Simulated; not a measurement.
# SiP2H (doublet): the correlation ladder at a displaced geometry (v1), cc-pVDZ

Aim: climb from Hartree-Fock through coupled cluster for SiP2H (doublet) at one geometry and basis, and see what each rung misses.

Program: an electronic-structure code, Gaussian basis. Level of theory: cc-pVDZ, core rule «outside noble gas», up to 15 orbitals frozen. These are calculated values, not measurements.

The runs, in order: UHF; CCSD(T) on ROHF; CCSD(T) on UHF; BCCD(T) on ROHF; CISD as a restricted active space (open shells left free, so some higher excitations enter); CCSDT(Q) on ROHF; CCSDT(Q) on UHF.

17 further runs of the same task are left out: 3 that didn't finish, 14 set aside as unsound or not needed. Runs told in other sessions of the task aren't counted.

**1. The geometry**

The geometry is a PBE0/def2-TZVP stationary point (not a proven minimum) with its atoms shifted at random (size 0.040 Å).

4 atoms, charge 0, spin multiplicity 2.

Atoms are counted from 1 here; the program's logs count them from 0.

Bond lengths: P1–P2 1.924 Å, P2–Si3 2.208 Å, Si3–H4 1.464 Å. Angles: P1–P2–Si3 167.4°, P2–Si3–H4 86.4°.

Geometry (Å):

| atom | x (Å) | y (Å) | z (Å) |
| --- | --- | --- | --- |
| P1 | -0.0136 | -0.0667 | 1.9643 |
| P2 | -0.0145 | 0.1329 | 0.0503 |
| Si3 | 0.0335 | -0.1211 | -2.1421 |
| H4 | -0.0693 | 1.3372 | -2.2217 |

In the tables R marks a restricted open-shell determinant and U an unrestricted one; energies count from the table's Hartree-Fock row.

**2. UHF**

in.yaml reads:

```yaml
crystal:
  periodic: [false, false, false]
  atoms:
    - {symbol: P, position_ang: [-0.013640, -0.066666, 1.964339]}
    - {symbol: P, position_ang: [-0.014473, 0.132940, 0.050327]}
    - {symbol: Si, position_ang: [0.033491, -0.121079, -2.142117]}
    - {symbol: H, position_ang: [-0.069286, 1.337208, -2.221735]}
basis:
  gaussian: {orbitals: cc-pVDZ}
magnetization: {spin_polarized: true, initial_magnetization: 1}
hamiltonian: {xc: hf}
output: {orbitals: {seedname: orbitals}}
```

Started as:

```console
$ dft run in.yaml --threads 1 --pin off --events-out ev --progress --plain --max-ram 2393MiB
```

What it wrote:

```text
Functional definition: HF
  name "HF"
  cite "Fock, Z. Phys. 61, 126 (1930) doi:10.1007/BF01340294"
  parent pbe
  exchange = exact_x
  correlation = 0
613 factors; integrals over basis functions are off by at most 1.4e-3 eV
mean field evaluation 1: about -26418.6909 eV, gradient 7.0e0 eV
mean field evaluation 2: about -26418.7000 eV, gradient 7.0e0 eV
mean field evaluation 4: about -26419.5373 eV, gradient 2.4e0 eV
mean field evaluation 8: about -26419.7327 eV, gradient 6.1e-1 eV
mean field evaluation 16: about -26419.9002 eV, gradient 2.6e-4 eV
mean field evaluation 32: about -26418.1943 eV, gradient 5.5e0 eV
mean field evaluation 64: about -26419.8682 eV, gradient 4.1e-1 eV
mean field evaluation 96: about -26418.6906 eV, gradient 7.0e0 eV
mean field evaluation 128: about -26410.1057 eV, gradient 7.8e0 eV
mean field -26419.90015454 eV, -970.9134226280 hartree, gradient 2.7e-5 eV, S^2 1.358294; 6 other end points of the search recorded, 0 dependent functions left out
reference -26419.90015454 eV, -970.9134226280 hartree; 23, 22 occupied and 36, 37 virtual orbitals, 613 factors
Total energy: -26419.90015454 eV, -970.9134226280 hartree
```

It took 3.2 s on 1 thread of Arm Neoverse V1, shared host.

From the report: ⟨S²⟩ of the determinant 1.358 (pure doublet: 0.75). The determinant of HF (⟨S²⟩ 1.36) is far from a pure spin state, so its energy mixes those of several spin states; that is harmless only where they are near-degenerate.

**3. CCSD(T) on ROHF**

in.yaml: that of step 2 with these lines changed.

```diff
@@ -9,4 +9,3 @@
   gaussian: {orbitals: cc-pVDZ}
-magnetization: {spin_polarized: true, initial_magnetization: 1}
-hamiltonian: {xc: hf}
-output: {orbitals: {seedname: orbitals}}
+magnetization: {spin_polarized: false, initial_magnetization: 1}
+correlation: {method: ccsd_t, electrons: outside_noble_gas}
```

The command is unchanged.

What it wrote, cut to the lines that bear on the results:

```text
Functional definition: HF
  name "HF"
  cite "Fock, Z. Phys. 61, 126 (1930) doi:10.1007/BF01340294"
  parent pbe
[...]
613 factors; integrals over basis functions are off by at most 1.4e-3 eV
[...]
mean field -26419.33595206 eV, -970.8926885689 hartree, gradient 2.1e-6 eV, S^2 0.750000; 8 other end points of the search recorded, 0 dependent functions left out
[...]
determinant -26419.33595206 eV, -970.8926885689 hartree, with singles and doubles -26428.99109415 eV, -971.2475084964 hartree
determinant -26418.17464130 eV, -970.8500111857 hartree, with singles and doubles -26427.49551574 eV, -971.1925470038 hartree
determinant -26416.24167854 eV, -970.7789761145 hartree, with singles and doubles -26426.30442256 eV, -971.1487751366 hartree
unrestricted determinant -26419.90015454 eV, -970.9134226280 hartree, S^2 1.3583
15 core orbitals not correlated: weight in the atoms' cores, before any rotation towards them, 1.000 or more for the frozen orbitals, at most 0.000 for the correlated occupied ones
reference -26419.33595206 eV, -970.8926885689 hartree; 8, 7 occupied and 36, 37 virtual orbitals, 613 factors
second order -8.60846415 eV of doubles, -0.11167494 eV of singles
cycle   1  -9.65334928 eV  change    1.8e-3 eV  update   4.6e-3
[...]
cycle   9  -9.65744841 eV  change    5.0e-6 eV  update   1.7e-5
perturbative correction -0.57239927 eV, -0.0210352851 hartree
Total energy: -26429.56579973 eV, -971.2686285370 hartree
```

Wall time 14 s (1 thread of Arm Neoverse V1, shared host).

From the report: correlation -10.2298 eV; T1 0.048; largest double amplitude 0.09.

**4. CCSD(T) on UHF**

in.yaml: that of step 3 with these lines changed.

```diff
@@ -9,3 +9,3 @@
   gaussian: {orbitals: cc-pVDZ}
-magnetization: {spin_polarized: false, initial_magnetization: 1}
+magnetization: {spin_polarized: true, initial_magnetization: 1}
 correlation: {method: ccsd_t, electrons: outside_noble_gas}
```

Same command.

What it wrote, cut to the lines that bear on the results:

```text
Functional definition: HF
  name "HF"
  cite "Fock, Z. Phys. 61, 126 (1930) doi:10.1007/BF01340294"
  parent pbe
[...]
613 factors; integrals over basis functions are off by at most 1.4e-3 eV
[...]
mean field -26419.90015454 eV, -970.9134226280 hartree, gradient 2.0e-6 eV, S^2 1.358294; 10 other end points of the search recorded, 0 dependent functions left out
determinant -26419.90015454 eV, -970.9134226280 hartree, with singles and doubles -26428.98259934 eV, -971.2471963181 hartree
determinant -26418.42093891 eV, -970.8590624560 hartree, with singles and doubles -26427.46269764 eV, -971.1913409605 hartree
determinant -26417.91199211 eV, -970.8403590060 hartree, with singles and doubles -26426.35294178 eV, -971.1505581850 hartree
determinant -26417.53492469 eV, -970.8265020340 hartree, with singles and doubles -26426.96111813 eV, -971.1729082535 hartree
determinant -26416.99719699 eV, -970.8067409056 hartree, with singles and doubles -26425.35264694 eV, -971.1137980277 hartree
15 core orbitals not correlated: weight in the atoms' cores, before any rotation towards them, 1.000 or more for the frozen orbitals, at most 0.000 for the correlated occupied ones
reference -26419.90015454 eV, -970.9134226280 hartree; 8, 7 occupied and 36, 37 virtual orbitals, 613 factors
second order -7.54900654 eV of doubles, -0.00000000 eV of singles
cycle   1  -9.08554808 eV  change   -3.1e-3 eV  update   7.2e-3
[...]
cycle  11  -9.10548293 eV  change   -6.7e-7 eV  update   8.2e-6
perturbative correction -0.51553102 eV, -0.0189454155 hartree
Total energy: -26429.52116850 eV, -971.2669883694 hartree
```

Wall time 24 s (1 thread of Arm Neoverse V1, shared host).

From the report: ⟨S²⟩ of the determinant 1.358 (pure doublet: 0.75); correlation -9.6210 eV; T1 0.067; largest double amplitude 0.08. The determinant of CCSD(T) (⟨S²⟩ 1.36) is far from a pure spin state, so its energy mixes those of several spin states; high orders of coupled cluster remove much of that, low ones don't.

**5. BCCD(T) on ROHF**

in.yaml: that of step 4 with these lines changed.

```diff
@@ -9,3 +9,3 @@
   gaussian: {orbitals: cc-pVDZ}
-magnetization: {spin_polarized: true, initial_magnetization: 1}
-correlation: {method: ccsd_t, electrons: outside_noble_gas}
+magnetization: {spin_polarized: false, initial_magnetization: 1}
+correlation: {method: bccd_t, electrons: outside_noble_gas}
```

Launched as before.

What it wrote, cut to the lines that bear on the results:

```text
Functional definition: HF
  name "HF"
  cite "Fock, Z. Phys. 61, 126 (1930) doi:10.1007/BF01340294"
  parent pbe
[...]
613 factors; integrals over basis functions are off by at most 1.4e-3 eV
[...]
mean field -26419.33595206 eV, -970.8926885689 hartree, gradient 2.1e-6 eV, S^2 0.750000; 8 other end points of the search recorded, 0 dependent functions left out
[...]
determinant -26419.33595206 eV, -970.8926885689 hartree, with singles and doubles -26428.99109415 eV, -971.2475084964 hartree
determinant -26418.17464130 eV, -970.8500111857 hartree, with singles and doubles -26427.49551574 eV, -971.1925470038 hartree
determinant -26416.24167854 eV, -970.7789761145 hartree, with singles and doubles -26426.30442256 eV, -971.1487751366 hartree
unrestricted determinant -26419.90015454 eV, -970.9134226280 hartree, S^2 1.3583
15 core orbitals not correlated: weight in the atoms' cores, before any rotation towards them, 1.000 or more for the frozen orbitals, at most 0.000 for the correlated occupied ones
reference -26419.33595206 eV, -970.8926885689 hartree; 8, 7 occupied and 36, 37 virtual orbitals, 613 factors
second order -8.60846415 eV of doubles, -0.11167494 eV of singles
cycle   1  -9.63522466 eV  change    2.0e-2 eV  update   2.7e-2
[...]
cycle  14  -9.64336553 eV  change    4.4e-6 eV  update   1.4e-5
perturbative correction -0.59211760 eV, -0.0217599204 hartree
Total energy: -26429.57143519 eV, -971.2688356362 hartree
```

It took 15 s on 1 thread of Arm Neoverse V1, shared host.

From the report: correlation -10.2355 eV; largest double amplitude 0.08.

**6. CISD as a restricted active space (open shells left free, so some higher excitations enter)**

in.yaml: that of step 5 with these lines changed.

```diff
@@ -10,2 +10,2 @@
 magnetization: {spin_polarized: false, initial_magnetization: 1}
-correlation: {method: bccd_t, electrons: outside_noble_gas}
+correlation: {active_space: {ras: {orbitals: [7, 1, 36], electrons: 15, max_holes: 2, max_particles: 2}, fixed_orbitals: true}}
```

Launched as before.

What it wrote:

```text
Functional definition: HF
  name "HF"
  cite "Fock, Z. Phys. 61, 126 (1930) doi:10.1007/BF01340294"
  parent pbe
  exchange = exact_x
  correlation = 0
613 factors; integrals over basis functions are off by at most 1.4e-3 eV
mean field evaluation 1: about -26418.7006 eV, gradient 8.8e0 eV
mean field evaluation 2: about -26418.7097 eV, gradient 8.8e0 eV
mean field evaluation 4: about -26419.2571 eV, gradient 3.7e0 eV
mean field evaluation 8: about -26419.3340 eV, gradient 1.2e-1 eV
mean field evaluation 16: about -26419.3315 eV, gradient 4.5e-2 eV
mean field evaluation 32: about -26419.2231 eV, gradient 1.4e0 eV
mean field -26419.33595206 eV, -970.8926885689 hartree, gradient 2.1e-6 eV, S^2 0.750000; 5 other end points of the search recorded, 0 dependent functions left out
reference -26419.33595206 eV, -970.8926885689 hartree; 23, 22 occupied and 36, 37 virtual orbitals, 613 factors
state -26427.59133602 eV, -971.1960683341 hartree
Total energy: -26427.59133602 eV, -971.1960683341 hartree
```

Wall time 11 s (1 thread of Arm Neoverse V1, shared host).

From the report: 164,852 determinants.

**7. CCSDT(Q) on ROHF**

in.yaml: that of step 6 with these lines changed.

```diff
@@ -10,2 +10,2 @@
 magnetization: {spin_polarized: false, initial_magnetization: 1}
-correlation: {active_space: {ras: {orbitals: [7, 1, 36], electrons: 15, max_holes: 2, max_particles: 2}, fixed_orbitals: true}}
+correlation: {method: ccsdt_q, electrons: outside_noble_gas}
```

Same command.

What it wrote, cut to the lines that bear on the results:

```text
Functional definition: HF
  name "HF"
  cite "Fock, Z. Phys. 61, 126 (1930) doi:10.1007/BF01340294"
  parent pbe
[...]
1121 factors; integrals over basis functions are off by at most 1.8e-7 eV
[...]
mean field -26419.33603843 eV, -970.8926917430 hartree, gradient 1.4e-6 eV, S^2 0.750000; 8 other end points of the search recorded, 0 dependent functions left out
[...]
determinant -26419.33603843 eV, -970.8926917430 hartree, with singles and doubles -26428.99118421 eV, -971.2475118060 hartree
determinant -26418.17472408 eV, -970.8500142279 hartree, with singles and doubles -26427.49561089 eV, -971.1925505004 hartree
determinant -26416.24176859 eV, -970.7789794239 hartree, with singles and doubles -26426.30452143 eV, -971.1487787698 hartree
unrestricted determinant -26419.90024019 eV, -970.9134257756 hartree, S^2 1.3583
15 core orbitals not correlated: weight in the atoms' cores, before any rotation towards them, 1.000 or more for the frozen orbitals, at most 0.000 for the correlated occupied ones
reference -26419.33603843 eV, -970.8926917430 hartree; 8, 7 occupied and 36, 37 virtual orbitals, 1121 factors
second order -8.60852121 eV of doubles, -0.11167565 eV of singles
cycle   1  -9.05790264 eV  change   -3.3e-1 eV  update   1.6e-1
[...]
cycle  22  -10.27124535 eV  change   -4.5e-7 eV  update   1.6e-6
perturbative correction -0.06979299 eV, -0.0025648451 hartree
Total energy: -26429.67707677 eV, -971.2727178928 hartree
```

It took 3.8 min on 1 thread of Arm Neoverse V1, shared host; peak memory 1.2 GiB.

From the report: correlation -10.3410 eV; T1 0.052; largest double amplitude 0.11.

**8. CCSDT(Q) on UHF**

in.yaml: that of step 7 with these lines changed.

```diff
@@ -9,3 +9,3 @@
   gaussian: {orbitals: cc-pVDZ}
-magnetization: {spin_polarized: false, initial_magnetization: 1}
+magnetization: {spin_polarized: true, initial_magnetization: 1}
 correlation: {method: ccsdt_q, electrons: outside_noble_gas}
```

Launched as before.

What it wrote, cut to the lines that bear on the results:

```text
Functional definition: HF
  name "HF"
  cite "Fock, Z. Phys. 61, 126 (1930) doi:10.1007/BF01340294"
  parent pbe
[...]
1121 factors; integrals over basis functions are off by at most 1.8e-7 eV
[...]
mean field -26419.90024019 eV, -970.9134257756 hartree, gradient 1.9e-6 eV, S^2 1.358292; 10 other end points of the search recorded, 0 dependent functions left out
determinant -26419.90024019 eV, -970.9134257756 hartree, with singles and doubles -26428.98268923 eV, -971.2471996212 hartree
determinant -26418.42102076 eV, -970.8590654640 hartree, with singles and doubles -26427.46279409 eV, -971.1913445052 hartree
determinant -26417.91207974 eV, -970.8403622264 hartree, with singles and doubles -26426.35303945 eV, -971.1505617742 hartree
determinant -26417.53500883 eV, -970.8265051261 hartree, with singles and doubles -26426.96120452 eV, -971.1729114283 hartree
determinant -26416.99728951 eV, -970.8067443055 hartree, with singles and doubles -26425.35274939 eV, -971.1138017926 hartree
15 core orbitals not correlated: weight in the atoms' cores, before any rotation towards them, 1.000 or more for the frozen orbitals, at most 0.000 for the correlated occupied ones
reference -26419.90024019 eV, -970.9134257756 hartree; 8, 7 occupied and 36, 37 virtual orbitals, 1121 factors
second order -7.54903194 eV of doubles, -0.00000000 eV of singles
cycle   1  -8.28880735 eV  change   -7.4e-1 eV  update   1.4e-1
[...]
cycle  27  -9.71159591 eV  change   -5.7e-7 eV  update   2.8e-7
perturbative correction -0.06891575 eV, -0.0025326070 hartree
Total energy: -26429.68075185 eV, -971.2728529495 hartree
```

It took 4.2 min on 1 thread of Arm Neoverse V1, shared host; peak memory 0.93 GiB.

From the report: ⟨S²⟩ of the determinant 1.358 (pure doublet: 0.75); correlation -9.7805 eV; T1 0.078; largest double amplitude 0.10. The determinant of CCSDT(Q) (⟨S²⟩ 1.36) is far from a pure spin state, so its energy mixes those of several spin states; high orders of coupled cluster remove much of that, low ones don't.

**9. The ladder**

No level here is safe as a reference; RCCSDT(Q) serves as a yardstick only. Rows without a time are mean-field rows or come out of runs for another level: lower rungs of the coupled-cluster runs, or the Hartree-Fock search.

| method | energy from the lowest ROHF (meV) | from RCCSDT(Q) (meV) | time |
| --- | --- | --- | --- |
| ROHF | 0.0 | +10341.1 |  |
| UHF | -564.2 | +9776.9 |  |
| RMP2 | -8720.1 | +1621.0 |  |
| UMP2 | -8113.2 | +2227.9 |  |
| CISD | -8255.4 | +2085.7 | 11 s |
| RCCSD | -9657.4 | +683.7 |  |
| UCCSD | -9669.7 | +671.4 |  |
| RCCSD(T) | -10229.8 | +111.3 | 14 s |
| UCCSD(T) | -10185.2 | +155.9 | 24 s |
| BCCD(T) | -10235.5 | +105.6 | 15 s |
| RCCSDT | -10271.3 | +69.8 |  |
| UCCSDT | -10275.9 | +65.2 |  |
| RCCSDT(Q) | -10341.1 | 0 | 3.8 min |
| UCCSDT(Q) | -10344.8 | -3.7 | 4.2 min |

Among the levels timed on like hardware and quicker than the yardstick, those that no quicker one beats, quickest first: CISD (11 s, +2085.7 meV); RCCSD(T) (14 s, +111.3 meV); BCCD(T) (15 s, +105.6 meV).

**10. Summary of results**

```
                     quantity        value
RCCSDT(Q) from the ROHF energy  -10.3411 eV
          RMP2 from RCCSDT(Q)  +1621.0 meV
          UMP2 from RCCSDT(Q)  +2227.9 meV
         RCCSD from RCCSDT(Q)   +683.7 meV
      RCCSD(T) from RCCSDT(Q)   +111.3 meV
      UCCSD(T) from RCCSDT(Q)   +155.9 meV
     UCCSDT(Q) from RCCSDT(Q)     -3.7 meV
                T1 diagnostic        0.048
```

RCCSD(T) misses by +111.3 meV, 1.1 % of the correlation energy. CCSD(T) misses by +111.3 meV on the restricted determinant and by +155.9 meV on the unrestricted one; the two need not hold the same state or core. Warnings: spin contamination; large T1 diagnostic.

With open shells the CI space here admits some higher excitations, so it is larger than plain CISD.
